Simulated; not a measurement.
**CHSi (doublet): one geometry, many settings at scale of all distances = 1.986**

Aim: run CHSi (doublet) at one geometry under a spread of methods and options, and see what each costs and gives.

Computed with an electronic-structure code, Gaussian basis. Level: the settings change from run to run.

12 further runs of the same task are left out: 2 for a known fault of the program, 9 that didn't finish, 1 set aside as unsound or not needed.

### Step 1. What is computed

The geometry derives from a PBE0/def2-TZVP stationary point (not a proven minimum). All distances are scaled together.

3 atoms, charge 0, spin multiplicity 2.

Atoms are counted from 1 here; the program's logs count them from 0.

No contacts short enough for the rule that draws bonds.

### Step 2. MRCISD+Q(3,2)/6-31G

File in.yaml:

```yaml
crystal:
  periodic: [false, false, false]
  atoms:
    - {symbol: Si, position_ang: [0.000000, 0.000000, 2.942143]}
    - {symbol: C, position_ang: [0.000000, 0.000000, -0.399205]}
    - {symbol: H, position_ang: [0.000000, 0.000000, -2.542939]}
basis:
  gaussian: {orbitals: 6-31G}
magnetization: {spin_polarized: false, initial_magnetization: 1}
correlation: {method: fic_mrcisd_q, electrons: all, active_space: {window: {electrons: 3, orbitals: 2}}}
scf: {lower_state_search: off}
```

On the command line:

```bash
$ dft run in.yaml --threads 1 --pin off --events-out ev --progress --plain --max-ram 2393MiB
```

What it wrote (excerpt; [...] marks lines left out):

```text
Functional definition: HF
  name "HF"
  cite "Fock, Z. Phys. 61, 126 (1930) doi:10.1007/BF01340294"
  parent pbe
[...]
299 factors; integrals over basis functions are off by at most 1.3e-4 eV
[...]
mean field -8893.21034016 eV, -326.8194519662 hartree, gradient 2.3e-6 eV, S^2 0.750000; 0 other end points of the search recorded, 0 dependent functions left out
reference -8893.21034016 eV, -326.8194519662 hartree; 11, 10 occupied and 13, 14 virtual orbitals, 299 factors
state -8893.21034016 eV, -326.8194519662 hartree
contracted CI cycle   1: correlation 0.00000000 eV, 0.0000000000 hartree, residual 1.33e1 eV
contracted CI cycle   2: correlation -4.05731269 eV, -0.1491034910 hartree, residual 3.99e0 eV
contracted CI cycle   3: correlation -4.76772881 eV, -0.1752108020 hartree, residual 2.45e0 eV
contracted CI cycle   4: correlation -4.97363853 eV, -0.1827778447 hartree, residual 1.37e0 eV
contracted CI cycle   5: correlation -5.06597220 eV, -0.1861710443 hartree, residual 9.16e-1 eV
contracted CI cycle   6: correlation -5.09756603 eV, -0.1873320963 hartree, residual 4.94e-1 eV
contracted CI cycle   7: correlation -5.10613984 eV, -0.1876471782 hartree, residual 2.68e-1 eV
contracted CI cycle   8: correlation -5.10887709 eV, -0.1877477701 hartree, residual 1.45e-1 eV
contracted CI cycle   9: correlation -5.10970035 eV, -0.1877780244 hartree, residual 9.24e-2 eV
contracted CI cycle  10: correlation -5.10999188 eV, -0.1877887378 hartree, residual 4.74e-2 eV
contracted CI cycle  11: correlation -5.11007388 eV, -0.1877917513 hartree, residual 2.67e-2 eV
contracted CI cycle  12: correlation -5.11009815 eV, -0.1877926431 hartree, residual 1.45e-2 eV
contracted CI cycle  13: correlation -5.11010545 eV, -0.1877929115 hartree, residual 6.92e-3 eV
contracted CI cycle  14: correlation -5.11010681 eV, -0.1877929615 hartree, residual 2.99e-3 eV
contracted CI cycle  15: correlation -5.11010702 eV, -0.1877929693 hartree, residual 1.20e-3 eV
contracted CI cycle  16: correlation -5.11010708 eV, -0.1877929715 hartree, residual 8.63e-4 eV
contracted CI cycle  17: correlation -5.11010711 eV, -0.1877929725 hartree, residual 5.53e-4 eV
contracted CI cycle  18: correlation -5.11010712 eV, -0.1877929728 hartree, residual 2.40e-4 eV
state -8893.21034016 eV, -326.8194519662 hartree; corrected -8900.83707909 eV, -327.0997294526 hartree
WARN: 1 active orbitals are nearly empty or full. The corrections depend on them more than the energy does, and are more stable in an active space without them
Total energy: -8900.83707909 eV, -327.0997294526 hartree
Checks for a lower state left out: stability, starts, cluster_reference, orbital_swaps, neighbouring_geometries, increment
```

Wall time 0.42 s (1 thread of Arm Neoverse V1, shared host).

From the report: 1 determinant; active occupations 2.00, 1.00. The report marks this result as in doubt.

### Step 3. BCCD(T) on UHF/6-31G

File in.yaml:

```yaml
crystal:
  periodic: [false, false, false]
  atoms:
    - {symbol: Si, position_ang: [0.000000, 0.000000, 2.942143]}
    - {symbol: C, position_ang: [0.000000, 0.000000, -0.399205]}
    - {symbol: H, position_ang: [0.000000, 0.000000, -2.542939]}
basis:
  gaussian: {orbitals: 6-31G}
magnetization: {spin_polarized: true, initial_magnetization: 1}
correlation: {method: bccd_t, electrons: outside_noble_gas}
```

Same command.

What it wrote (excerpt; [...] marks lines left out):

```text
Functional definition: HF
  name "HF"
  cite "Fock, Z. Phys. 61, 126 (1930) doi:10.1007/BF01340294"
  parent pbe
[...]
299 factors; integrals over basis functions are off by at most 1.3e-4 eV
[...]
mean field -8898.39624926 eV, -327.0100306108 hartree, gradient 8.0e-7 eV, S^2 2.587165; 72 other end points of the search recorded, 0 dependent functions left out
determinant -8898.39624926 eV, -327.0100306108 hartree, with singles and doubles -8900.38697522 eV, -327.0831884402 hartree
determinant -8898.31188311 eV, -327.0069302117 hartree, with singles and doubles -8900.10649890 eV, -327.0728811258 hartree
determinant -8898.29086131 eV, -327.0061576749 hartree, with singles and doubles -8900.29257502 eV, -327.0797192971 hartree
determinant -8898.26994226 eV, -327.0053889141 hartree, with singles and doubles -8900.27400111 eV, -327.0790367184 hartree
[...]
determinant -8896.08523968 eV, -326.9251025752 hartree, with singles and doubles -8900.38855357 eV, -327.0832464435 hartree
determinant -8896.06367840 eV, -326.9243102128 hartree, with singles and doubles -8900.37948754 eV, -327.0829132733 hartree
determinant -8895.84683045 eV, -326.9163411976 hartree, with singles and doubles -8900.24559401 eV, -327.0779927768 hartree
6 core orbitals not correlated: weight in the atoms' cores, before any rotation towards them, 1.000 or more for the frozen orbitals, at most 0.000 for the correlated occupied ones
reference -8898.39624926 eV, -327.0100306108 hartree; 5, 4 occupied and 13, 14 virtual orbitals, 299 factors
second order -1.14423213 eV of doubles, -0.00000000 eV of singles
cycle   1  -2.35309876 eV  change   -2.3e-1 eV  update   7.6e-2
[...]
cycle  22  -2.10936782 eV  change   -5.5e-7 eV  update   8.1e-6
perturbative correction -0.08134159 eV, -0.0029892484 hartree
Total energy: -8900.58695868 eV, -327.0905376969 hartree
```

Run time: 8.5 s. Hardware: 1 thread of Arm Neoverse V1, shared host.

From the report: ⟨S²⟩ of the determinant 2.587 (pure doublet: 0.75); correlation -2.1907 eV; largest double amplitude 0.21. The determinant is far from a pure spin state, so its energy mixes those of several spin states (harmless only where they are near-degenerate, as at dissociation).

### Step 4. BCCD on UHF/def2-SVP

in.yaml, as its differences from that of step 3:

```diff
@@ -7,4 +7,4 @@
 basis:
-  gaussian: {orbitals: 6-31G}
+  gaussian: {orbitals: def2-SVP}
 magnetization: {spin_polarized: true, initial_magnetization: 1}
-correlation: {method: bccd_t, electrons: outside_noble_gas}
+correlation: {method: bccd, electrons: outside_noble_gas, diis_vectors: 1}
```

Launched as before.

What it wrote (excerpt; [...] marks lines left out):

```text
Functional definition: HF
  name "HF"
  cite "Fock, Z. Phys. 61, 126 (1930) doi:10.1007/BF01340294"
  parent pbe
[...]
363 factors; integrals over basis functions are off by at most 5.5e-4 eV
[...]
mean field -8895.45361797 eV, -326.9018909054 hartree, gradient 4.8e-6 eV, S^2 2.603685; 70 other end points of the search recorded, 0 dependent functions left out
determinant -8895.45361797 eV, -326.9018909054 hartree, with singles and doubles -8899.32810289 eV, -327.0442756000 hartree
determinant -8895.43503087 eV, -326.9012078419 hartree, with singles and doubles -8899.13447297 eV, -327.0371598317 hartree
determinant -8895.36210926 eV, -326.8985280224 hartree, with singles and doubles -8899.27357149 eV, -327.0422716081 hartree
determinant -8895.34057960 eV, -326.8977368218 hartree, with singles and doubles -8899.25742583 eV, -327.0416782660 hartree
[...]
determinant -8894.91009026 eV, -326.8819166304 hartree, with singles and doubles -8899.25970122 eV, -327.0417618850 hartree
determinant -8893.37206649 eV, -326.8253952995 hartree, with singles and doubles -8899.05315698 eV, -327.0341715240 hartree
determinant -8893.35326171 eV, -326.8247042366 hartree, with singles and doubles -8899.02899009 eV, -327.0332834073 hartree
determinant -8893.15381900 eV, -326.8173748520 hartree, with singles and doubles -8898.90679494 eV, -327.0287928182 hartree
6 core orbitals not correlated: weight in the atoms' cores, before any rotation towards them, 1.000 or more for the frozen orbitals, at most 0.000 for the correlated occupied ones
reference -8895.45361797 eV, -326.9018909054 hartree; 5, 4 occupied and 26, 27 virtual orbitals, 363 factors
second order -2.68717304 eV of doubles, -0.00000000 eV of singles
cycle   1  -4.05878032 eV  change   -9.1e-2 eV  update   4.9e-2
[...]
cycle   2  -3.96596108 eV  change    7.4e-7 eV  update   1.5e-6
Total energy: -8899.41957905 eV, -327.0476372869 hartree
```

Wall time 21 s (1 thread of Arm Neoverse V1, shared host).

From the report: ⟨S²⟩ of the determinant 2.604 (pure doublet: 0.75); correlation -3.9660 eV; largest double amplitude 0.18. The determinant is far from a pure spin state, so its energy mixes those of several spin states (harmless only where they are near-degenerate, as at dissociation).

### Step 5. BCCD(T) on UHF/6-31++G**

in.yaml, as its differences from that of step 4:

```diff
@@ -7,4 +7,4 @@
 basis:
-  gaussian: {orbitals: def2-SVP}
+  gaussian: {orbitals: "6-31++G**", fitting: {mean_field: def2-universal-jkfit}}
 magnetization: {spin_polarized: true, initial_magnetization: 1}
-correlation: {method: bccd, electrons: outside_noble_gas, diis_vectors: 1}
+correlation: {method: bccd_t, electrons: valence}
```

The command is unchanged.

What it wrote (excerpt; [...] marks lines left out):

```text
Functional definition: HF
  name "HF"
  cite "Fock, Z. Phys. 61, 126 (1930) doi:10.1007/BF01340294"
  parent pbe
[...]
221 factors; integrals over basis functions are off by at most 4.4e-1 eV
[...]
mean field -8898.64824945 eV, -327.0192914468 hartree, gradient 8.9e-7 eV, S^2 2.597158; 81 other end points of the search recorded, 0 dependent functions left out
determinant -8898.64824945 eV, -327.0192914468 hartree, with singles and doubles -8902.47406203 eV, -327.1598874661 hartree
determinant -8898.59504570 eV, -327.0173362451 hartree, with singles and doubles -8902.27021669 eV, -327.1523962877 hartree
determinant -8898.55279081 eV, -327.0157834064 hartree, with singles and doubles -8902.43308935 eV, -327.1583817477 hartree
determinant -8898.53054945 eV, -327.0149660515 hartree, with singles and doubles -8902.41834707 eV, -327.1578399790 hartree
[...]
determinant -8896.56051195 eV, -326.9425685089 hartree, with singles and doubles -8902.19593995 eV, -327.1496666680 hartree
determinant -8896.43549257 eV, -326.9379741312 hartree, with singles and doubles -8902.12584764 eV, -327.1470908230 hartree
determinant -8896.39582945 eV, -326.9365165385 hartree, with singles and doubles -8902.08007654 eV, -327.1454087662 hartree
6 core orbitals not correlated: weight in the atoms' cores, before any rotation towards them, 1.000 or more for the frozen orbitals, at most 0.000 for the correlated occupied ones
reference -8898.64824945 eV, -327.0192914468 hartree; 5, 4 occupied and 37, 38 virtual orbitals, 221 factors
second order -2.68635706 eV of doubles, -0.00000000 eV of singles
cycle   1  -4.00876432 eV  change   -8.6e-2 eV  update   4.9e-2
[...]
cycle  21  -3.91951811 eV  change    4.3e-7 eV  update   2.2e-6
perturbative correction -0.17267945 eV, -0.0063458528 hartree
Total energy: -8902.74044701 eV, -327.1696769334 hartree
```

It took 35 s on 1 thread of Arm Neoverse V1, shared host.

From the report: ⟨S²⟩ of the determinant 2.597 (pure doublet: 0.75); correlation -4.0922 eV; largest double amplitude 0.12. The determinant is far from a pure spin state, so its energy mixes those of several spin states (harmless only where they are near-degenerate, as at dissociation).

### Step 6. BCCD on UHF/aug-cc-pVDZ

File in.yaml:

```yaml
crystal:
  periodic: [false, false, false]
  atoms:
    - {symbol: Si, position_ang: [0.000000, 0.000000, 2.942143]}
    - {symbol: C, position_ang: [0.000000, 0.000000, -0.399205]}
    - {symbol: H, position_ang: [0.000000, 0.000000, -2.542939]}
basis:
  gaussian: {orbitals: aug-cc-pVDZ, fitting: {mean_field: def2-universal-jkfit}}
magnetization: {spin_polarized: true, initial_magnetization: 1}
correlation: {method: bccd, electrons: outside_noble_gas, diis_vectors: 2}
scf: {lower_state_search: off}
output: {forces: true}
```

The command is unchanged.

What it wrote (excerpt; [...] marks lines left out):

```text
Functional definition: HF
  name "HF"
  cite "Fock, Z. Phys. 61, 126 (1930) doi:10.1007/BF01340294"
  parent pbe
[...]
221 factors; integrals over basis functions are off by at most 5.8e-1 eV
[...]
mean field -8898.86553643 eV, -327.0272765963 hartree, gradient 8.7e-7 eV, S^2 2.797436; 0 other end points of the search recorded, 0 dependent functions left out
6 core orbitals not correlated: weight in the atoms' cores, before any rotation towards them, 1.000 or more for the frozen orbitals, at most 0.000 for the correlated occupied ones
reference -8898.86553643 eV, -327.0272765963 hartree; 5, 4 occupied and 48, 49 virtual orbitals, 221 factors
second order -2.77990510 eV of doubles, -0.00000000 eV of singles
cycle   1  -3.55748697 eV  change   -7.8e-1 eV  update   9.2e-2
[...]
cycle  24  -4.11611991 eV  change    1.2e-8 eV  update   1.9e-8
[...]
Total energy: -8902.98165635 eV, -327.1785412130 hartree
Atom 0 at     0.000000     0.000000     2.942143 Å, force     0.000000    -0.000000    -0.772777 eV/Å
Atom 1 at     0.000000     0.000000    -0.399205 Å, force    -0.000000     0.000000     0.468947 eV/Å
Atom 2 at     0.000000     0.000000    -2.542939 Å, force     0.000000    -0.000000     0.303830 eV/Å
Dipole moment:     0.000000     0.000000     0.469361 e Å
Checks for a lower state left out: starts, cluster_reference, orbital_swaps, neighbouring_geometries, increment
```

Run time: 14 s. Hardware: 1 thread of Arm Neoverse V1, shared host; peak memory 0.25 GiB.

From the report: ⟨S²⟩ of the determinant 2.797 (pure doublet: 0.75); correlation -4.1161 eV; largest double amplitude 0.14. The determinant is far from a pure spin state, so its energy mixes those of several spin states (harmless only where they are near-degenerate, as at dissociation).

### Step 7. The runs in one table

Where basis and cores are those of an earlier FCI/6-31G run (-8900.6360 eV), and the state is the same kind, the miss against it is given. † marks a result that the program doubts.

| level | correlated | functions | energy (eV) | from FCI (meV) | time |
| --- | --- | --- | --- | --- | --- |
| MRCISD+Q(3,2)/6-31G † | all | 24 | -8900.8371 |  | 0.42 s |
| BCCD(T) on UHF/6-31G | outside noble gas | 24 | -8900.5870 | 49.0 | 8.5 s |
| BCCD on UHF/def2-SVP | outside noble gas | 37 | -8899.4196 |  | 21 s |
| BCCD(T) on UHF/6-31++G** | valence | 48 | -8902.7404 |  | 35 s |
| BCCD on UHF/aug-cc-pVDZ | outside noble gas | 59 | -8902.9817 |  | 14 s |

### Step 8. Outcome

| quantity | value |
| --- | --- |
| runs | 5 |
| quickest | MRCISD+Q(3,2)/6-31G †, 0.42 s |
| slowest | BCCD(T) on UHF/6-31++G**, 35 s |

What this shows: Total energies in different bases, with other cores or another treatment of relativity can't be set against each other. BCCD(T) on UHF/6-31++G** took 83 times as long as MRCISD+Q(3,2)/6-31G †; the jobs differ in more than the method.
